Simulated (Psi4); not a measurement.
# BLYP/cc-pVTZ run of HCN (hydrogen cyanide), part 2 of 2

Psi4 1.11. Earlier steps stand in the parts before.

### 3 The doublet cation

calc.in

```
memory 1.6 GB

molecule {
  1 2
  C     -0.005600    -0.024400    -0.005600
  N      0.252000     1.061000     0.255200
  H     -0.246400    -1.036600    -0.249500
  units angstrom
  symmetry c1
}

set basis cc-pVTZ
set reference uks
set puream true
set e_convergence 1e-09
set d_convergence 1e-08
set scf_type pk
set dft_radial_points 99
set dft_spherical_points 590
set maxiter 100

e_tot, wfn = gradient("blyp", return_wfn=True)
oeprop(wfn, "LOWDIN_CHARGES", "MULLIKEN_CHARGES", "WIBERG_LOWDIN_INDICES", title="BLYP")
```

The run is started by

```
$ psi4 calc.in calc.out -n 1
```

calc.out:

```text
Psi4 1.11 release

gradient() will perform analytic gradient computation.

   => Loading Basis Set <=

    Name: CC-PVTZ
    Role: ORBITAL
    Keyword: BASIS

         ---------------------------------------------------------
                                   SCF
                              UKS Reference
                        1 Threads,   1525 MiB Core
         ---------------------------------------------------------

  ==> Geometry <==

    Molecular point group: c1
    Full point group: Cs

    Geometry (in Angstrom), charge = 1, multiplicity = 2:

       Center              X                  Y                   Z               Mass
    ------------   -----------------  -----------------  -----------------  -----------------
         C            0.176604492375    -0.525147176431     0.000000000000    12.000000000000
         N           -0.188630852959     0.560703044603    -0.000000000000    14.003074004430
         H            0.518103706796    -1.537767034300     0.000000000000     1.007825032230

  Running in c1 symmetry.

  Rotational constants: A = 31953316.29086  B =      1.50005  C =      1.50005 [cm^-1]
  Rotational constants: A = 957936323208.84766  B =  44970.40221  C =  44970.40009 [MHz]
  Nuclear repulsion =   24.044168574042338

  Charge       = 1
  Multiplicity = 2
  Electrons    = 13
  Nalpha       = 7
  Nbeta        = 6

  ==> Algorithm <==

  SCF Algorithm Type is PK.
  DIIS enabled.
  MOM disabled.
  Fractional occupation disabled.
  Guess Type is SAD.
  Energy threshold   = 1.00e-09
  Density threshold  = 1.00e-08
  Integral threshold = 1.00e-12

  ==> Primary Basis <==

  Basis Set: CC-PVTZ
    Blend: CC-PVTZ
    Number of shells: 26
    Number of basis functions: 74
    Number of Cartesian functions: 85
    Spherical Harmonics?: true
    Max angular momentum: 3

  ==> DFT Potential <==

   => LibXC <=

    Version 7.1.2

   => Composite Functional: BLYP <=

    BLYP GGA Exchange-Correlation Functional

    Deriv               =              1
    GGA                 =           TRUE
    Meta                =          FALSE

    Exchange Hybrid     =          FALSE
    MP2 Hybrid          =          FALSE

   => Exchange Functionals <=

    1.0000     XC_GGA_X_B88

   => Correlation Functionals <=

    1.0000     XC_GGA_C_LYP

   => LibXC Density Thresholds  <==

    XC_GGA_C_LYP:  1.00E-14
    XC_GGA_X_B88:  1.00E-15

   => Molecular Quadrature <=

    Radial Scheme          =       TREUTLER
    Pruning Scheme         =           NONE
    Nuclear Scheme         =       TREUTLER

    Blocking Scheme        =         OCTREE
    BS radius alpha        =              1
    Pruning alpha          =              1
    Radial Points          =             99
    Spherical Points       =            590
    Total Points           =         168210
    Total Blocks           =           1317
    Max Points             =            256
    Max Functions          =             74
    Weights Tolerance      =       1.00E-15

  ==> Integral Setup <==

  Using in-core PK algorithm.
   Calculation information:
      Number of atoms:                   3
      Number of AO shells:              26
      Number of primitives:             60
      Number of atomic orbitals:        85
      Number of basis functions:        74

      Integral cutoff                 1.00e-12
      Number of threads:                 1

  Performing in-core PK
  Using 7703400 doubles for integral storage.
  We computed 61776 shell quartets total.
  Whereas there are 61776 unique shell quartets.

  ==> DiskJK: Disk-Based J/K Matrices <==

    J tasked:                  Yes
    K tasked:                   No
    wK tasked:                  No
    Memory [MiB]:              799
    Schwarz Cutoff:          1E-12

  Cached 100.0% of DFT collocation blocks in 0.337 [GiB].

  Minimum eigenvalue in the overlap matrix is 1.0667027682E-03.
  Reciprocal condition number of the overlap matrix is 2.2278477594E-04.
    Using symmetric orthogonalization.

  ==> Pre-Iterations <==

  SCF Guess: Superposition of Atomic Densities via on-the-fly atomic UHF (no occupation information).

   -------------------------
    Irrep   Nso     Nmo
   -------------------------
     A         74      74
   -------------------------
    Total      74      74
   -------------------------

  ==> Iterations <==

                        Total Energy        Delta E     RMS |[F,P]|

   @UKS iter SAD:   -92.93743748780844   -9.29374e+01   0.00000e+00
   @UKS iter   1:   -92.89507036138070    4.23671e-02   4.52928e-03 ADIIS/DIIS
   @UKS iter   2:   -92.66364207462179    2.31428e-01   1.01160e-02 ADIIS/DIIS
   @UKS iter   3:   -92.89483254042894   -2.31190e-01   3.99748e-03 ADIIS/DIIS
   @UKS iter   4:   -92.93688434808364   -4.20518e-02   5.88129e-04 ADIIS/DIIS
   @UKS iter   5:   -92.93765371476043   -7.69367e-04   2.87627e-04 ADIIS/DIIS
   @UKS iter   6:   -92.93768679865045   -3.30839e-05   3.15988e-04 ADIIS/DIIS
   @UKS iter   7:   -92.93791723702375   -2.30438e-04   7.48309e-05 DIIS
   @UKS iter   8:   -92.93794331964705   -2.60826e-05   1.09082e-04 ADIIS/DIIS
   @UKS iter   9:   -92.93794943070439   -6.11106e-06   1.16019e-04 ADIIS/DIIS
   @UKS iter  10:   -92.93789711174760    5.23190e-05   5.28263e-05 DIIS
   @UKS iter  11:   -92.93788959549747    7.51625e-06   3.54720e-05 DIIS
   @UKS iter  12:   -92.93789275283380   -3.15734e-06   8.52351e-06 DIIS
   @UKS iter  13:   -92.93789256089882    1.91935e-07   5.43773e-06 DIIS
   @UKS iter  14:   -92.93789261963381   -5.87350e-08   1.89094e-06 DIIS
   @UKS iter  15:   -92.93789262624746   -6.61365e-09   7.47388e-07 DIIS
   @UKS iter  16:   -92.93789262743745   -1.18999e-09   1.11899e-07 DIIS
   @UKS iter  17:   -92.93789262746618   -2.87343e-11   2.62953e-08 DIIS
   @UKS iter  18:   -92.93789262746714   -9.52127e-13   3.02189e-10 DIIS
  Energy and wave function converged.

  ==> Post-Iterations <==

   Electrons on quadrature grid:
      Nalpha   =    7.0000000068 ; deviation = 6.833e-09
      Nbeta    =    6.0000000067 ; deviation = 6.732e-09
      Ntotal   =   13.0000000136 ; deviation = 1.356e-08

   @Spin Contamination Metric:   1.566305985E-03
   @S^2 Expected:                7.500000000E-01
   @S^2 Observed:                7.515663060E-01
   @S   Expected:                5.000000000E-01
   @S   Observed:                5.000000000E-01

    Orbital Energies [Eh]
    ---------------------

    Alpha Occupied:

       1A    -14.466348     2A    -10.398651     3A     -1.284224
       4A     -0.902607     5A     -0.757358     6A     -0.715216
       7A     -0.708327

    Alpha Virtual:

       8A     -0.419415     9A     -0.386346    10A     -0.251109
      11A     -0.156331    12A     -0.033515    13A     -0.020979
      14A      0.045777    15A      0.113197    16A      0.176131
      17A      0.184536    18A      0.192928    19A      0.246678
      20A      0.246884    21A      0.338914    22A      0.352690
      23A      0.379086    24A      0.606119    25A      0.775446
      26A      0.776159    27A      0.790613    28A      0.810861
      29A      1.057466    30A      1.129475    31A      1.275885
      32A      1.295642    33A      1.375518    34A      1.517298
      35A      1.543291    36A      1.768303    37A      2.105040
      38A      2.182645    39A      2.183397    40A      2.183649
      41A      2.184233    42A      2.266196    43A      2.288057
      44A      2.431177    45A      2.431599    46A      2.544747
      47A      2.578864    48A      2.668147    49A      2.755070
      50A      2.781341    51A      3.130554    52A      3.131051
      53A      3.197639    54A      3.461088    55A      3.461231
      56A      3.599262    57A      3.615846    58A      3.626287
      59A      3.973811    60A      3.973919    61A      4.095515
      62A      4.120292    63A      4.194584    64A      4.194758
      65A      4.238719    66A      4.614964    67A      4.801560
      68A      4.827803    69A      5.200573    70A      5.736155
      71A      5.765436    72A      5.909774    73A      7.692067
      74A     14.040274

    Beta Occupied:

       1A    -14.455334     2A    -10.391833     3A     -1.245193
       4A     -0.892567     5A     -0.702843     6A     -0.691163

    Beta Virtual:

       7A     -0.681464     8A     -0.376923     9A     -0.358925
      10A     -0.241706    11A     -0.151531    12A     -0.018912
      13A     -0.013025    14A      0.049632    15A      0.123713
      16A      0.188511    17A      0.196634    18A      0.203096
      19A      0.269584    20A      0.273197    21A      0.353145
      22A      0.353196    23A      0.396654    24A      0.619132
      25A      0.802304    26A      0.805525    27A      0.814299
      28A      0.817672    29A      1.062783    30A      1.144336
      31A      1.298205    32A      1.303443    33A      1.393823
      34A      1.549569    35A      1.563713    36A      1.779037
      37A      2.119627    38A      2.206595    39A      2.209188
      40A      2.220282    41A      2.221632    42A      2.289800
      43A      2.296661    44A      2.467484    45A      2.473074
      46A      2.587926    47A      2.605032    48A      2.679830
      49A      2.785928    50A      2.795223    51A      3.142121
      52A      3.143580    53A      3.215143    54A      3.510608
      55A      3.512064    56A      3.613967    57A      3.624565
      58A      3.626423    59A      4.033157    60A      4.041908
      61A      4.122624    62A      4.133471    63A      4.224478
      64A      4.227541    65A      4.245597    66A      4.631401
      67A      4.831234    68A      4.840875    69A      5.217609
      70A      5.769941    71A      5.783422    72A      5.924963
      73A      7.704029    74A     14.058985

    Final Occupation by Irrep:
              A
    DOCC [     6 ]
    SOCC [     1 ]
    NA   [     7 ]
    NB   [     6 ]

  @UKS Final Energy:   -92.93789262746714

   => Energetics <=

    Nuclear Repulsion Energy =             24.0441685740423381
    One-Electron Energy =                -167.4990066480377777
    Two-Electron Energy =                  62.7957203938255333
    DFT Exchange-Correlation Energy =     -12.2787749472972365
    Empirical Dispersion Energy =           0.0000000000000000
    VV10 Nonlocal Energy =                  0.0000000000000000
    Total Energy =                        -92.9378926274671358

  UHF NO Occupations:
  HONO-2 :    5  A 1.9997586
  HONO-1 :    6  A 1.9995971
  HONO-0 :    7  A 1.0000000
  LUNO+0 :    8  A 0.0004029
  LUNO+1 :    9  A 0.0002414
  LUNO+2 :   10  A 0.0000849
  LUNO+3 :   11  A 0.0000535

Computation Completed

Properties will be evaluated at   0.000000,   0.000000,   0.000000 [a0]

Properties computed using the SCF density matrix

 Multipole Moments:

 ------------------------------------------------------------------------------------
     Multipole            Electronic (a.u.)      Nuclear  (a.u.)        Total (a.u.)
 ------------------------------------------------------------------------------------

 L = 1.  Multiply by 2.5417464519 to convert [e a0] to [Debye]
 Dipole X            :         -0.0586485            0.4862543            0.4276058
 Dipole Y            :          0.1747829           -1.4432382           -1.2684554
 Dipole Z            :         -0.0000000            0.0000000           -0.0000000
 Magnitude           :                                                    1.3385909

 ------------------------------------------------------------------------------------

	total time  =         22 seconds =       0.37 minutes

         ------------------------------------------------------------
                                   SCF GRAD
         ------------------------------------------------------------

  ==> Geometry <==

    Molecular point group: c1
    Full point group: Cs

    Geometry (in Angstrom), charge = 1, multiplicity = 2:

       Center              X                  Y                   Z               Mass
    ------------   -----------------  -----------------  -----------------  -----------------
         C            0.176604492375    -0.525147176431     0.000000000000    12.000000000000
         N           -0.188630852959     0.560703044603    -0.000000000000    14.003074004430
         H            0.518103706796    -1.537767034300     0.000000000000     1.007825032230

  Nuclear repulsion =   24.044168574042338

  ==> Basis Set <==

  Basis Set: CC-PVTZ
    Blend: CC-PVTZ
    Number of shells: 26
    Number of basis functions: 74
    Number of Cartesian functions: 85
    Spherical Harmonics?: true
    Max angular momentum: 3

  ==> DirectJKGrad: Integral-Direct SCF Gradients <==

    Gradient:                    1
    J tasked:                  Yes
    K tasked:                   No
    wK tasked:                  No
    Integrals threads:           1
    Schwarz Cutoff:          1E-12

  ==> DFT Potential <==

   => LibXC <=

    Version 7.1.2

   => Composite Functional: BLYP <=

    BLYP GGA Exchange-Correlation Functional

    Deriv               =              1
    GGA                 =           TRUE
    Meta                =          FALSE

    Exchange Hybrid     =          FALSE
    MP2 Hybrid          =          FALSE

   => Exchange Functionals <=

    1.0000     XC_GGA_X_B88

   => Correlation Functionals <=

    1.0000     XC_GGA_C_LYP

   => LibXC Density Thresholds  <==

    XC_GGA_C_LYP:  1.00E-14
    XC_GGA_X_B88:  1.00E-15

   => Molecular Quadrature <=

    Radial Scheme          =       TREUTLER
    Pruning Scheme         =           NONE
    Nuclear Scheme         =       TREUTLER

    Blocking Scheme        =         OCTREE
    BS radius alpha        =              1
    Pruning alpha          =              1
    Radial Points          =             99
    Spherical Points       =            590
    Total Points           =         168210
    Total Blocks           =           1317
    Max Points             =            256
    Max Functions          =             74
    Weights Tolerance      =       1.00E-15

  -Total Gradient:
     Atom            X                  Y                   Z
    ------   -----------------  -----------------  -----------------
       1       -0.045760162105     0.135643987648     0.000000000000
       2        0.051550167762    -0.153043514833    -0.000000000000
       3       -0.005790287601     0.017400377933    -0.000000000000

	total time  =          7 seconds =       0.12 minutes

Properties will be evaluated at   0.000000,   0.000000,   0.000000 [a0]

Properties computed using the BLYP density matrix

  Mulliken Charges: (a.u.)
   Center  Symbol    Alpha    Beta     Spin     Total
       1     C     3.01044  2.57430  0.43614  0.41527
       2     N     3.62363  3.05305  0.57058  0.32332
       3     H     0.36593  0.37265 -0.00672  0.26141

   Total alpha =  7.00000, Total beta =  6.00000, Total charge =  1.00000

  Lowdin Charges: (a.u.)
   Center  Symbol    Alpha    Beta     Spin     Total
       1     C     3.00906  2.56657  0.44250  0.42437
       2     N     3.49761  2.94958  0.54803  0.55282
       3     H     0.49333  0.48386  0.00947  0.02281

  Total alpha =  7.00000, Total beta =  6.00000, Total charge =  1.00000

  Wiberg Bond Indices using Orthogonal Lowdin Orbitals:

  Total Bond Index:
  Irrep: 1 Size: 3 x 3

                 1                   2                   3

    1     0.00000000000000     3.01040420492603     1.00690585251749
    2     3.01040420492603     0.00000000000000     0.15945911874128
    3     1.00690585251749     0.15945911874128     0.00000000000000

  Alpha Contribution:
  Irrep: 1 Size: 3 x 3

                 1                   2                   3

    1     0.00000000000000     1.74741262613785     0.50877884820956
    2     1.74741262613785     0.00000000000000     0.08919428904327
    3     0.50877884820956     0.08919428904327     0.00000000000000

  Beta Contribution:
  Irrep: 1 Size: 3 x 3

                 1                   2                   3

    1     0.00000000000000     1.26299157878818     0.49812700430793
    2     1.26299157878818     0.00000000000000     0.07026482969801
    3     0.49812700430793     0.07026482969801     0.00000000000000

  Atomic Valences:

 #  #
 Irrep: 1
      1:    4.017310057443511
      2:    3.169863323667305
      3:    1.166364971258765

    Psi4 run time: 0:00:28.71
```

Wall time 31 s (1 thread of Intel Xeon Platinum 8259CL at 2.50GHz (Skylake/Cascade Lake), shared host); peak memory 0.63 GiB.

### 4 Summary of results

The summary covers parts 1 to 2.

At BLYP/cc-pVTZ:

```
                                          quantity         value
                         singlet HCN: total energy  -93.44006 Eh
                        singlet HCN: dipole moment        2.89 D
                          singlet HCN: HOMO energy      -8.84 eV
                          singlet HCN: LUMO energy      -0.68 eV
                        singlet HCN: HOMO–LUMO gap       8.16 eV
             singlet HCN: largest force on an atom    1.425 eV/Å
                      doublet cation: total energy  -92.93789 Eh
doublet cation: HOMO energy (highest over α and β)     -18.81 eV
 doublet cation: LUMO energy (lowest over α and β)     -18.54 eV
                              doublet cation: ⟨S²⟩         0.752
          doublet cation: largest force on an atom    8.304 eV/Å
vertical ionisation energy (to the doublet cation)     13.665 eV
```

What this shows: The vertical ionisation energy comes to 13.66 eV (315 kcal/mol). The largest force (singlet HCN) is 1.42 eV/Å: the shape isn't a stationary point for this species at this level. The negative HOMO energy of the first species, 8.84 eV, lies 4.83 eV below that difference. The measured vertical value is 13.61 eV (NIST CCCBDB): this level is 0.05 eV (0.4 %) too high. At BLYP/cc-pVTZ: The measured dipole moment is 2.98 D (NIST CCCBDB); the computed value is 0.09 D (3.0 %) too low. Mulliken charges (doublet cation) run from +0.26 on H3 to +0.42 on C1.
